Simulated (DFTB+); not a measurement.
DFTB+ input (SCC-DFTB): The folder sk holds the Slater-Koster set scc that CP2K ships.

```
Geometry = xyzFormat {
6

C     -0.11297246    -0.82618696    -0.93497238
S     -0.00494597    -0.01071399     0.86956393
C     -0.02158301     0.64831402    -0.84621075
H      0.92219812    -1.19358984    -1.06328472
H      0.88672315     1.20370038    -1.10909744
H     -0.92245285     1.22855104    -1.05354184
}
Hamiltonian = DFTB {
  SCC = Yes
  SCCTolerance = 1e-8
  MaxSCCIterations = 300
  Charge = -1
  SlaterKosterFiles = Type2FileNames {
    Prefix = "sk/"
    Separator = ""
    Suffix = ".spl"
    LowerCaseTypeName = Yes
  }
  MaxAngularMomentum {
    C = "p"
    H = "s"
    S = "d"
  }
  Filling = Fermi { Temperature [K] = 0 }
}
ParserOptions { ParserVersion = 14 }
```

Output:

```
|===============================================================================
|
|  DFTB+ development version
|
|  Copyright (C) 2006 - 2025  DFTB+ developers group
|
|===============================================================================
|
|  When publishing results obtained with DFTB+, please cite the following
|  reference:
|
|    Recent Developments in DFTB+, a Software Package for Efficient Atomistic
|    Quantum Mechanical Simulations, J. Phys. Chem. A 129, 5373−5390 (2025).
|    [https://doi.org/10.1021/acs.jpca.5c01146]
|
|  You should also cite additional publications crediting the parametrization
|  data you use. Please consult the documentation of the SK-files for the
|  references.
|
|===============================================================================

Reading input file 'dftb_in.hsd'
Parser version: 14

--------------------------------------------------------------------------------
Reading SK-files:
./sk/cc.spl
./sk/cs.spl
./sk/ch.spl
./sk/ss.spl
./sk/sh.spl
./sk/hh.spl
Done.

Processed input in HSD format written to 'dftb_pin.hsd'

Starting initialization...
--------------------------------------------------------------------------------
WARNING!
-> Dipole printed for a charged system : origin dependent quantity
Mode:                        Static calculation
Self consistent charges:     Yes
SCC-tolerance:                 0.100000E-07
Max. scc iterations:                    300
Shell resolved Hubbard:      No
Spin polarisation:           No
Nr. of up electrons:             9.000000
Nr. of down electrons:           9.000000
Periodic boundaries:         No
Electronic solver:           Relatively robust
Mixer:                       Broyden mixer
Mixing parameter:                  0.200000
Nr. of chrg. vec. in memory:            300
Max. SCC-cycles:                        300
Electronic temperature:              0.100000E-07 H      0.272114E-06 eV
Initial charges:             Set automatically (system chrg:  -0.100E+01)
Included shells:             C:  s, p
                             S:  s, p, d
                             H:  s
Extra options:
                             Mulliken analysis

--------------------------------------------------------------------------------

***  Geometry step: 0

 iSCC Total electronic   Diff electronic      SCC error
    1   -0.69776228E+01    0.00000000E+00    0.51635171E+00
    2   -0.69887938E+01   -0.69776228E+01    0.30966646E+00
    3   -0.69953004E+01   -0.11171073E-01    0.46625036E-01
    4   -0.69953934E+01   -0.65065674E-02    0.66392670E-02
    5   -0.69953963E+01   -0.92954531E-04    0.44112550E-02
    6   -0.69953970E+01   -0.29601741E-05    0.25714239E-03
    7   -0.69953970E+01   -0.63176266E-06    0.63183594E-04
    8   -0.69953970E+01   -0.21240840E-08    0.64650673E-05
    9   -0.69953970E+01   -0.35334935E-09    0.67766154E-07
>> Charges saved for restart in charges.bin
   10   -0.69953970E+01   -0.35251801E-11    0.75055517E-10

Total Energy:                       -6.9252028618 H         -188.4444 eV
Extrapolated to 0K:                 -6.9252028618 H         -188.4444 eV
Total Mermin free energy:           -6.9252028618 H         -188.4444 eV
Force related energy:               -6.9252028618 H         -188.4444 eV

 Fermi distribution function

Calculation with static geometry

********************************************************************************
 iSCC Total electronic   Diff electronic      SCC error
   10   -0.69953970E+01   -0.35251801E-11    0.75055517E-10
********************************************************************************

 Total charge:    -1.00000000

 Atomic gross charges (e)
 Atom           Charge
    1      -0.46903328
    2      -0.50343635
    3       0.02118334
    4       0.00117593
    5      -0.02725545
    6      -0.02263419

Nr. of electrons (up):     18.00000000
Atom populations (up)
 Atom       Population
    1       4.46903328
    2       6.50343635
    3       3.97881666
    4       0.99882407
    5       1.02725545
    6       1.02263419

l-shell populations (up)
 Atom Sh.   l       Population
    1   1   0       1.51200011
    1   2   1       2.95703317
    2   1   0       1.88255817
    2   2   1       4.52749814
    2   3   2       0.09338005
    3   1   0       1.23554820
    3   2   1       2.74326847
    4   1   0       0.99882407
    5   1   0       1.02725545
    6   1   0       1.02263419

Orbital populations (up)
 Atom Sh.   l   m       Population  Label
    1   1   0   0       1.51200011  s
    1   2   1  -1       1.00612997  p_y
    1   2   1   0       0.70168081  p_z
    1   2   1   1       1.24922240  p_x
    2   1   0   0       1.88255817  s
    2   2   1  -1       1.51162463  p_y
    2   2   1   0       1.03231866  p_z
    2   2   1   1       1.98355484  p_x
    2   3   2  -2       0.02301077  d_xy
    2   3   2  -1       0.02397057  d_yz
    2   3   2   0      -0.01118176  d_z2
    2   3   2   1       0.04666017  d_xz
    2   3   2   2       0.01092030  d_x2-y2
    3   1   0   0       1.23554820  s
    3   2   1  -1       0.95135062  p_y
    3   2   1   0       0.91304697  p_z
    3   2   1   1       0.87887087  p_x
    4   1   0   0       0.99882407  s
    5   1   0   0       1.02725545  s
    6   1   0   0       1.02263419  s

Fermi level:                         0.1464900600 H            3.9862 eV
Band energy:                        -1.8585112772 H          -50.5727 eV
TS:                                  0.0000000000 H            0.0000 eV
Band free energy (E-TS):            -1.8585112772 H          -50.5727 eV
Extrapolated E(0K):                 -1.8585112772 H          -50.5727 eV
Input / Output electrons (q):     18.0000000000     18.0000000000

Energy H0:                          -7.1520481273 H         -194.6171 eV
Energy SCC:                          0.1566511715 H            4.2627 eV
Total Electronic energy:            -6.9953969558 H         -190.3544 eV
Repulsive energy:                    0.0701940940 H            1.9101 eV
Total energy:                       -6.9252028618 H         -188.4444 eV
Extrapolated to 0:                  -6.9252028618 H         -188.4444 eV
Total Mermin free energy:           -6.9252028618 H         -188.4444 eV
Force related energy:               -6.9252028618 H         -188.4444 eV

Non-constrained calculation

SCC converged

Warning: dipole moment is not defined absolutely!
Dipole moment:    0.09980777    0.65123399    0.06739171 au
Dipole moment:    0.25368608    1.65527183    0.17129266 Debye
```

The dipole moment of an ion depends on the origin.
